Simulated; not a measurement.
YN (rock salt, Fm-3m), PBE in a plane-wave PAW code, all energies at zero smearing, with the estimated change up to a 700 eV cutoff added, with one set of potentials and settings (totals compare only within such a set). Cell of 2 atoms (1 N, 1 Y): -4236.085 eV.

```tsv
element	reference phase	E (eV/atom)
N	Pa-3, 8 atoms in the cell	-384.0325
Y	P6_3/mmc, 2 atoms in the cell	-3848.6668
```

Formation energy per atom, worked out: (-4236.085 − 1×(-384.0325) − 1×(-3848.6668))/2 = -1.693 eV/atom (-163 kJ per mol of atoms), at 0 K, without zero-point energy or fitted corrections.

Measured, for comparison: ΔH_f (eV/atom) -1.55 [room temperature; 298 K; as given in Rico Friedrich, Stefano Curtarolo, The Journal of Chemical Physics (2024), arXiv:2310.18187] against -1.69. The calculation is for a static lattice.

Symmetry was held in the PBE relaxation. The run is not spin-polarised. The references are the lowest solids computed at this level, not always the standard phases (solids in place of the gases).

Potentials: the later of the program's two PAW sets.
